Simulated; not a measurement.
System: chalcopyrite AgGaS2. Method: PBE (plane waves, PAW).

Run with plane-wave cutoff 520 eV, 8×8×8 k mesh, Fermi–Dirac smearing 0.01 eV, no spin polarisation, scalar-relativistic PAW data made under PBE.

Shape and atoms are relaxed at each volume.

Pressure at four volumes; x = ln(V/22.135 Å³). One pressure is withheld.

| V (Å³/atom) | x | P (GPa) |
|---|---|---|
| 21.250 | -0.0408 | 2.72 |
| 22.135 | 0.0000 | 0.00 |
| 22.578 | 0.0198 | -1.14 |
| 23.021 | 0.0392 | ? |

Pass a parabola P(x) through the three rows shown, estimate the bulk modulus and its pressure derivative near zero pressure, and predict the withheld pressure.

Slopes between the rows: (0.00 − (2.72))/(0.0000 − (-0.0408)) = -66.67 and (-1.14 − (0.00))/(0.0198 − (0.0000)) = -57.58 GPa. Their difference over the span 0.0606 is c = 9.09/0.0606 = 150.0 GPa, so P(x) = 2.72 + (-66.67)(x − (-0.0408)) + 150.0 (x − (-0.0408))(x − (0.0000)). At the middle row B = −dP/dx = −[-66.67 + 150.0 × 0.0408] = 60.6 GPa, and B′ = dB/dP = 2c/B = 5.0. At x = 0.0392 the parabola gives -2.14 GPa; the run gives -2.16 GPa. The Birch–Murnaghan fit to the energies at all volumes has B0 = 60.5 GPa and B′ = 4.9.

Measured, for comparison: bulk modulus 67 GPa (temperature not stated, no zero-point or thermal correction, our sources range from 60.0 to 72.2; as tabulated in Toher et al. (2017), arXiv:1611.05714). Computed (rounded) less measured: bulk modulus not scored (sources differ).

Note: the bulk modulus comes from volumes at which shape and atoms were relaxed.
